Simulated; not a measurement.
For rock-salt NaBr, LDA (PAW) gives:

```
Property                               Value
------------------------------  ------------
equilibrium lattice constant a       5.785 Å
bulk modulus                        26.5 GPa
cohesive energy                 3.19 eV/atom
band gap at the measured cell        3.79 eV
```

**Question.** What does PBE0 (PAW) give for the same quantities?

**Answer.** 
- lattice constant a: 5.987 Å (grows by 3.5 %)
- bulk modulus: 20.6 GPa (drops by 22 %)
- cohesive energy: 2.84 eV/atom (falls by 0.35 eV/atom)
- band gap at the measured cell: 6.06 eV (grows by 2.27 eV)

For comparison: lattice constant a 5.926 Å (measured, low temperature, zero-point motion not removed; as tabulated in Doll and Stoll (1998), arXiv:cond-mat/9801031); bulk modulus 22.6 GPa (measured, 4 K, zero-point motion not removed; as tabulated in Doll and Stoll (1998), arXiv:cond-mat/9801031); band gap 7.1 eV (measured, temperature not stated, not corrected to a static lattice; as tabulated in Aguado et al. (1998), arXiv:cond-mat/9809176).

Changes are worked out from the printed values.

Unless a cell is named, each level is at its own relaxed cell (LDA 24.20, PBE0 26.82 Å³/atom).

Levels without +SOC have no spin–orbit coupling; where heavier elements are present it shifts gaps, mostly down, and can invert bands. Density-functional gaps are differences of (generalised) Kohn–Sham levels.

The program's density-functional and Hartree–Fock values are scalar-relativistic unless marked +SOC, with PAW data made under PBE.
